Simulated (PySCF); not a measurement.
# C₃H₃F₃: NMR shifts at several levels of theory

Aim: compute the NMR shifts of C₃H₃F₃ (`C=CC(F)(F)F`) at several levels, and see how far they spread and what each costs.

The runs use PySCF 2.14.0, with density-fitted response routines of our own; the level of theory stands in each step. All values are computed, except where a source is named. Atoms are numbered from 0 throughout.

**What was measured.**

Pretsch, Buehlmann, Badertscher, Structure Determination of Organic Compounds, 4th ed. (2009) reports, for a solution: 1H shift of H8 against TMS 5.9 ppm; 1H shift of H6 against TMS 5.56 ppm; 1H shift of H7 against TMS 5.85 ppm.

G. Saielli, R. Bini, A. Bagno, Computational 19F NMR. 2. Organic compounds, RSC Adv. 2014, ESI (exp. from Berger-Braun-Kalinowski 1994 and Everett 1995) reports: 19F shift of F3, F4, F5 against CFCl3 (phase not stated) -66.9 ppm.

How close the calculation comes is told below.

## 1. The starting structure

9 atoms, charge 0, multiplicity 1; geometry from: MMFF94s.

Bonds of the start (Å): C0–C1 1.34, C1–C2 1.49, C2–F3 1.36, C2–F4 1.36, C2–F5 1.36, C0–H6 1.09, C0–H7 1.09, C1–H8 1.08.

## 2. Optimising the geometry at PBE0-D3(BJ)/def2-SVP

What the job is given:

```
{"job": {"xc": "PBE0", "basis": "def2-SVP", "d3": "d3bj", "grid": 1, "kind": "geom"}, "charge": 0, "multiplicity": 1}
C     -1.267919     0.290228    -0.566269
C     -0.201658     0.494024     0.222299
C      0.963650    -0.423488     0.390497
F      0.860955    -1.549066    -0.358214
F      2.121598     0.186430     0.038400
F      1.097367    -0.813178     1.681652
H     -2.069643     1.020369    -0.621827
H     -1.361891    -0.608050    -1.171273
H     -0.142458     1.402731     0.811975
```

Log:

```text
step   0  E = -414.90625922  max force = 0.017978
step   1  E = -414.90758282  max force = 0.005500
step   2  E = -414.90786094  max force = 0.001821
step   3  E = -414.90793396  max force = 0.001991
step   4  E = -414.90794405  max force = 0.000895
step   5  E = -414.90796941  max force = 0.000406
step   6  E = -414.90799425  max force = 0.000272
step   7  E = -414.90801951  max force = 0.000318
step   8  E = -414.90804316  max force = 0.000438
step   9  E = -414.90804933  max force = 0.000219
optimisation converged
```

It took 29 s on 1 thread, shared host.

Step by step:

| step | energy from step 0 (eV) | largest force component (eV/Å) |
| --- | --- | --- |
| 0 | 0.0000 | 0.9245 |
| 1 | -0.0360 | 0.2828 |
| 2 | -0.0436 | 0.0936 |
| 3 | -0.0456 | 0.1024 |
| 4 | -0.0458 | 0.0460 |
| 5 | -0.0465 | 0.0209 |
| 6 | -0.0472 | 0.0140 |
| 7 | -0.0479 | 0.0164 |
| 8 | -0.0485 | 0.0225 |
| 9 | -0.0487 | 0.0113 |

Distances of close pairs at the start and the end, largest changes first:

| bond | before (Å) | after (Å) | change (Å) |
| --- | --- | --- | --- |
| C2–F3 | 1.356 | 1.333 | -0.022 |
| C2–F4 | 1.355 | 1.338 | -0.017 |
| C2–F5 | 1.355 | 1.338 | -0.017 |
| C0–C1 | 1.342 | 1.329 | -0.013 |
| C1–H8 | 1.085 | 1.094 | +0.009 |
| C0–H6 | 1.086 | 1.092 | +0.007 |
| C0–H7 | 1.087 | 1.093 | +0.006 |
| C1–C2 | 1.493 | 1.495 | +0.002 |

The next job starts from the end point, and lists it.

| at the end point | value |
| --- | --- |
| point group (found at 0.08 Å tolerance) | Cs |
| rotational constants (GHz, main isotopes) | 5.477, 2.957, 2.883 |
| dipole moment (D) | 2.23 |

## 3. Shielding tensors: PBE0/STO-3G

What the job is given:

```
{"job": {"kind": "nmr", "xc": "PBE0", "basis": "STO-3G", "pop": true}, "charge": 0, "multiplicity": 1}
C     -1.082298     0.457455    -0.734785
C     -0.207664     0.505497     0.264796
C      0.838574    -0.537920     0.490321
F      0.793263    -1.512922    -0.418243
F      2.064989    -0.003941     0.449459
F      0.698688    -1.100113     1.696897
H     -1.834347     1.239071    -0.863817
H     -1.074087    -0.365146    -1.454389
H     -0.197123     1.318014     0.997003
```

With the program's defaults for keys left out, this is: GIAO PBE0/STO-3G NMR shielding, non-relativistic, gas phase.

Log:

```text
coarse grid: 8376 points
cycle   1  E = -409.3567730462  dE =  1.054e+00  |g| = 7.263e-01  |ddm| = 3.933e+00
cycle   2  E = -409.3849808695  dE = -2.821e-02  |g| = 7.174e-01  |ddm| = 1.777e+00
cycle   3  E = -409.5247739683  dE = -1.398e-01  |g| = 7.303e-02  |ddm| = 8.721e-01
cycle   4  E = -409.5260977706  dE = -1.324e-03  |g| = 3.289e-02  |ddm| = 1.215e-01
cycle   5  E = -409.5264228667  dE = -3.251e-04  |g| = 3.513e-03  |ddm| = 4.075e-02
cycle   6  E = -409.5264270559  dE = -4.189e-06  |g| = 6.987e-04  |ddm| = 6.359e-03
final grid: 84552 points
cycle   7  E = -409.4802088875  dE = -6.194e-06  |g| = 2.433e-03  |ddm| = 9.937e-03
cycle   8  E = -409.4802094432  dE = -5.557e-07  |g| = 2.092e-03  |ddm| = 5.897e-03
cycle   9  E = -409.4802107182  dE = -1.275e-06  |g| = 3.008e-04  |ddm| = 2.762e-03
cycle  10  E = -409.4802107439  dE = -2.572e-08  |g| = 8.286e-05  |ddm| = 4.272e-04
cycle  11  E = -409.4802107460  dE = -2.075e-09  |g| = 1.525e-05  |ddm| = 1.146e-04
cycle  12  E = -409.4802107461  dE = -7.935e-11  |g| = 1.270e-06  |ddm| = 2.498e-05
converged SCF energy = -409.4802107461

GIAO shielding tensors (ppm)
atom      isotropic    diamagn.    paramagn.     s11        s22        s33       span
  0 C      126.930     252.959    -126.029     33.686    128.706    218.399    184.713
  1 C      129.350     253.832    -124.483     40.947    136.523    210.579    169.632
  2 C      138.440     254.297    -115.857    113.533    150.678    151.109     37.576
  3 F      407.298     455.038     -47.740    363.032    413.384    445.479     82.447
  4 F      394.041     453.821     -59.780    351.529    406.131    424.463     72.934
  5 F      393.944     453.751     -59.808    351.511    405.992    424.328     72.817
  6 H       27.037      29.824      -2.787     24.435     25.918     30.757      6.322
  7 H       27.016      30.956      -3.940     23.854     25.262     31.933      8.079
  8 H       27.112      30.887      -3.776     24.791     27.860     28.684      3.894
```

Wall time 2.1 s (1 thread, shared host).

Shifts follow as δ = σ(reference) − σ, with reference shieldings (ppm) from runs at the same level and on the same kind of geometry: 1H TMS 32.60, 13C TMS 234.7, 19F CFCl3 304.4. The references are single molecules in the gas phase, so shifts against H2O, NH3, PH3, H3PO4 or CFCl3 are not on the usual liquid scales and can be off by tens of ppm. Atoms listed in one row are averaged.

| atoms | environment | σ (ppm) | δ (ppm) | measured |
| --- | --- | --- | --- | --- |
| C0 | terminal =CH2 carbon | 126.9 | 107.8 | – |
| C1 | alkene CH | 129.3 | 105.3 | – |
| C2 | CF3 carbon | 138.4 | 96.2 | – |
| H7 | hydrogen on a terminal =CH2 carbon | 27.02 | 5.59 | 5.85 [a] |
| H6 | hydrogen on a terminal =CH2 carbon | 27.04 | 5.57 | 5.56 [a] |
| H8 | hydrogen on an alkene CH | 27.11 | 5.49 | 5.90 [a] |
| F3, F4, F5 | fluorine of a CF3 group | 398.4 | -94.0 | -66.9 [b] |

Measured values: [a] solution, not stated per compound (mostly CDCl3 or CCl4); Pretsch, Buehlmann, Badertscher, Structure Determination of Organic Compounds, 4th ed. (2009), against TMS; [b] G. Saielli, R. Bini, A. Bagno, Computational 19F NMR. 2. Organic compounds, RSC Adv. 2014, ESI (exp. from Berger-Braun-Kalinowski 1994 and Everett 1995), against CFCl3.

Charges from the same density, by scheme (e):

| atoms | Mulliken | IAO | Hirshfeld | ESP fit |
| --- | --- | --- | --- | --- |
| C0 | -0.16 | -0.25 | -0.05 | -0.22 |
| C1 | -0.12 | -0.21 | -0.06 | -0.21 |
| C2 | 0.33 | 0.44 | 0.26 | 0.58 |
| F3, F4, F5 | -0.11 | -0.14 | -0.08 | -0.16 |

Mayer bond orders: C0–C1 1.97, C1–C2 0.92, C2–F3 0.99, C2–F4 0.98, C2–F5 0.98.

## 4. Shielding tensors: PBE0/6-31G

Settings changed since step 3:

```diff
@@ -1,2 +1,2 @@
-{"job": {"kind": "nmr", "xc": "PBE0", "basis": "STO-3G", "pop": true}, "charge": 0, "multiplicity": 1}
+{"job": {"kind": "nmr", "xc": "PBE0", "basis": "6-31G", "pop": true}, "charge": 0, "multiplicity": 1}
 C     -1.082298     0.457455    -0.734785
```

Method: GIAO PBE0/6-31G NMR shielding, non-relativistic, gas phase.

Log:

```text
coarse grid: 8376 points
cycle   1  E = -414.9568022303  dE =  1.027e+00  |g| = 8.687e-01  |ddm| = 2.843e+00
cycle   2  E = -414.8200085116  dE =  1.368e-01  |g| = 1.280e+00  |ddm| = 1.614e+00
cycle   3  E = -415.1119941614  dE = -2.920e-01  |g| = 7.552e-02  |ddm| = 9.304e-01
cycle   4  E = -415.1131707794  dE = -1.177e-03  |g| = 3.677e-02  |ddm| = 9.653e-02
cycle   5  E = -415.1134957864  dE = -3.250e-04  |g| = 1.132e-02  |ddm| = 3.761e-02
cycle   6  E = -415.1135293200  dE = -3.353e-05  |g| = 6.829e-04  |ddm| = 1.113e-02
cycle   7  E = -415.1135293793  dE = -5.935e-08  |g| = 4.429e-04  |ddm| = 9.097e-04
final grid: 84552 points
cycle   8  E = -415.1053650142  dE = -1.506e-05  |g| = 6.586e-03  |ddm| = 1.443e-02
cycle   9  E = -415.1053603564  dE =  4.658e-06  |g| = 8.607e-03  |ddm| = 1.241e-02
cycle  10  E = -415.1053743226  dE = -1.397e-05  |g| = 6.106e-04  |ddm| = 6.700e-03
cycle  11  E = -415.1053744073  dE = -8.462e-08  |g| = 1.408e-04  |ddm| = 5.773e-04
cycle  12  E = -415.1053744107  dE = -3.445e-09  |g| = 8.276e-05  |ddm| = 1.957e-04
cycle  13  E = -415.1053744125  dE = -1.776e-09  |g| = 1.464e-05  |ddm| = 7.872e-05
cycle  14  E = -415.1053744125  dE = -4.991e-11  |g| = 2.115e-06  |ddm| = 1.406e-05
converged SCF energy = -415.1053744125

GIAO shielding tensors (ppm)
atom      isotropic    diamagn.    paramagn.     s11        s22        s33       span
  0 C       76.465     256.868    -180.403    -31.590     73.376    187.610    219.201
  1 C       73.771     256.865    -183.094    -31.022     91.511    160.824    191.846
  2 C       73.403     240.760    -167.357     66.736     74.809     78.664     11.928
  3 F      286.599     477.094    -190.496    203.354    299.822    356.620    153.266
  4 F      264.154     473.886    -209.731    184.516    265.538    342.409    157.893
  5 F      263.974     473.750    -209.776    184.363    265.184    342.374    158.010
  6 H       26.595      28.950      -2.355     24.079     26.371     29.335      5.255
  7 H       26.152      30.293      -4.140     22.844     25.055     30.557      7.713
  8 H       26.432      28.892      -2.460     25.130     26.047     28.120      2.991
```

It took 3.9 s on 1 thread, shared host.

In short: δ C2 126.1, C1 125.8, C0 123.1, F3 -94.2, H7 6.46, H8 6.18 ppm (means over like atoms).

## 5. NMR shieldings: PBE0/6-31G*

Settings changed since step 4:

```diff
@@ -1,2 +1,2 @@
-{"job": {"kind": "nmr", "xc": "PBE0", "basis": "6-31G", "pop": true}, "charge": 0, "multiplicity": 1}
+{"job": {"kind": "nmr", "xc": "PBE0", "basis": "6-31G*", "pop": true}, "charge": 0, "multiplicity": 1}
 C     -1.082298     0.457455    -0.734785
```

Method: GIAO PBE0/6-31G* NMR shielding, non-relativistic, gas phase.

Log:

```text
coarse grid: 8376 points
cycle   1  E = -415.0793707747  dE =  8.886e-01  |g| = 8.787e-01  |ddm| = 2.827e+00
cycle   2  E = -414.9550381685  dE =  1.243e-01  |g| = 1.263e+00  |ddm| = 1.186e+00
cycle   3  E = -415.2132248178  dE = -2.582e-01  |g| = 8.487e-02  |ddm| = 7.287e-01
cycle   4  E = -415.2145915113  dE = -1.367e-03  |g| = 4.441e-02  |ddm| = 1.070e-01
cycle   5  E = -415.2150608637  dE = -4.694e-04  |g| = 1.235e-02  |ddm| = 4.061e-02
cycle   6  E = -415.2150998934  dE = -3.903e-05  |g| = 1.626e-03  |ddm| = 1.127e-02
cycle   7  E = -415.2151004598  dE = -5.664e-07  |g| = 4.573e-04  |ddm| = 1.734e-03
final grid: 84552 points
cycle   8  E = -415.2063398397  dE = -2.043e-05  |g| = 7.160e-03  |ddm| = 1.509e-02
cycle   9  E = -415.2063341270  dE =  5.713e-06  |g| = 9.497e-03  |ddm| = 1.170e-02
cycle  10  E = -415.2063503627  dE = -1.624e-05  |g| = 6.497e-04  |ddm| = 6.140e-03
cycle  11  E = -415.2063504547  dE = -9.203e-08  |g| = 2.078e-04  |ddm| = 6.230e-04
cycle  12  E = -415.2063504631  dE = -8.312e-09  |g| = 9.702e-05  |ddm| = 2.294e-04
cycle  13  E = -415.2063504654  dE = -2.320e-09  |g| = 1.592e-05  |ddm| = 8.696e-05
cycle  14  E = -415.2063504654  dE = -5.082e-11  |g| = 4.397e-06  |ddm| = 1.527e-05
converged SCF energy = -415.2063504654

GIAO shielding tensors (ppm)
atom      isotropic    diamagn.    paramagn.     s11        s22        s33       span
  0 C       75.017     258.016    -182.999    -31.131     75.559    180.622    211.753
  1 C       70.076     257.801    -187.724    -33.642     86.866    157.005    190.648
  2 C       73.975     239.499    -165.524     67.007     75.155     79.762     12.755
  3 F      296.982     474.979    -177.997    218.848    309.805    362.292    143.445
  4 F      276.210     472.065    -195.856    201.280    279.201    348.149    146.870
  5 F      276.048     471.912    -195.865    201.127    278.902    348.114    146.988
  6 H       26.381      29.229      -2.849     23.945     25.880     29.318      5.373
  7 H       26.027      30.951      -4.924     22.765     24.909     30.406      7.641
  8 H       26.124      29.390      -3.266     24.924     25.214     28.234      3.310
```

Wall time 5.6 s (1 thread, shared host).

Key values: δ C1 124.1, C2 120.2, C0 119.1, F3 -84.2, H7 5.94, H8 5.84 ppm (means over like atoms).

[end of part 1 of 2]
